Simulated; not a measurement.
TlBr (CsCl type, Pm-3m), the unnamed program at the PBE+D3(BJ) level (PAW), all energies at zero smearing, with the estimated change up to a 700 eV cutoff added, with one set of potentials and settings (totals compare only within such a set). Cell of 2 atoms (1 Tl, 1 Br): -14229.544 eV.

| element | reference phase | E (eV/atom) |
|---|---|---|
| Tl | P6_3/mmc, 2 atoms in the cell | -11444.4724 |
| Br | Cmce, 4 atoms in the cell | -2783.3876 |

Formation energy per atom, worked out: (-14229.544 − 1×(-11444.4724) − 1×(-2783.3876))/2 = -0.842 eV/atom (-81 kJ per mol of atoms), at 0 K, without zero-point energy or fitted corrections.

Measured, for comparison: ΔH_f (eV/atom) -0.89 [room temperature; 298 K; as given in Amanda Wang, Ryan Kingsbury, Matthew McDermott et al., Scientific Reports (2021), doi:10.1038/s41598-021-94550-5] against -0.84. The calculation is for a static lattice.

The cell was relaxed with PBE+D3(BJ) under the symmetry of its start; phonons on a q-mesh show no instability. The references are the lowest solids computed at this level, not always the standard phases. Spin–orbit coupling is left out wherever it is not named.

Potentials: the later of the program's two PAW sets.
